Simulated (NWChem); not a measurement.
# B3LYP/6-31G(d) (spherical functions) run of S2O (Disulfur monoxide)

We compute energy and gradient of S2O (Disulfur monoxide). Input form: an ASE script.

The calculation is run with NWChem 7.3.0.

2 further runs of the same task are left out: 2 set aside as unsound or not needed. Runs told in other sessions of the task aren't counted.

**What was measured.**

From NIST CCCBDB, for the gas: dipole moment 1.47 D.

The runs below are set against these values where they give the same quantity.

### Step 1. Starting point

The species is S2O (3 atoms), meant as a singlet with charge 0. As SMILES, `O=S=S`. The coordinates come from a PBE0-D4/def2-TZVP relaxation.

Bond lengths: O1–S2 1.453 Å, S2–S3 1.880 Å. Angles: O1–S2–S3 117.8°.

### Step 2. Energy and forces at B3LYP/6-31G(d) (spherical functions)

run.py

```python
from ase import Atoms
from ase.calculators.nwchem import NWChem

mol = Atoms('OSS', positions=[
    [0.451630, 1.204020, 0.493170],
    [0.529120, -0.205510, 0.148940],
    [-0.980740, -0.998510, -0.642110],
])

calc = NWChem(
    label='os2',
    theory='dft',
    memory='2200 mb',
    basis='6-31G*',
    basispar='spherical bse',
    dft={'xc': 'b3lyp', 'mult': '1', 'grid': 'xfine', 'convergence': 'energy 1e-08', 'iterations': '100', 'mulliken': None},
)
mol.calc = calc

forces = mol.get_forces()
print(f"energy = {mol.get_potential_energy():.6f} eV")
print("forces (eV/A):")
for s, f in zip(mol.symbols, forces):
    print(f"{s:2s} {f[0]:10.5f} {f[1]:10.5f} {f[2]:10.5f}")
print("dipole (e A):", mol.get_dipole_moment().round(4))
```

Run with:

```console
$ export ASE_NWCHEM_COMMAND="nwchem PREFIX.nwi > PREFIX.nwo"
$ python run.py
```

The program printed:

```text
energy = -23715.972711 eV
forces (eV/A):
O    -0.05862    1.99014    0.50558
S     1.10619   -1.39256    0.05590
S    -1.04757   -0.59763   -0.56143
dipole (e A): [ 0.1676 -0.2555 -0.0034]
```

The calculator wrote os2.nwi:

```
title "os2"

permanent_dir os2

scratch_dir os2

start os2

geometry units angstrom nocenter noautosym noautoz
  O  4.5162999999999998e-01 1.2040200000000001e+00 4.9317000000000000e-01
  S  5.2912000000000003e-01 -2.0551000000000000e-01 1.4893999999999999e-01
  S  -9.8073999999999995e-01 -9.9851000000000001e-01 -6.4210999999999996e-01
end

memory 2200 mb

basis spherical bse noprint
   * library 6-31G*
end

dft
  xc b3lyp
  mult 1
  grid xfine
  convergence energy 1e-08
  iterations 100
  mulliken
end

task dft gradient
```

os2.nwo, shortened:

```text
[...]
         Total DFT energy =     -871.545928965201
[...]
  wavefunction    = closed shell
                         DFT ENERGY GRADIENTS
    atom               coordinates                        gradient
                 x          y          z           x          y          z
   1 O       0.853457   2.275268   0.931956    0.001140  -0.038702  -0.009832
   2 S       0.999892  -0.388358   0.281456   -0.021512   0.027081  -0.001087
   3 S      -1.853330  -1.886910  -1.213412    0.020372   0.011622   0.010918
[...]
```

Wall time 13 s (1 thread of Intel Xeon Platinum 8223CL at 3.00GHz (Skylake/Cascade Lake), shared host); peak memory 0.12 GiB.

### Step 3. Results

Level: B3LYP/6-31G* (spherical functions).

```
                quantity          value
            total energy  -871.54593 Eh
           dipole moment         1.47 D
             HOMO energy       -7.75 eV
             LUMO energy       -4.05 eV
           HOMO–LUMO gap        3.70 eV
largest force on an atom     2.054 eV/Å
```

In words: The largest force is 2.05 eV/Å: the shape isn't a stationary point for this species at this level. The measured dipole moment is 1.47 D (NIST CCCBDB); the computed value is within 0.01 D.
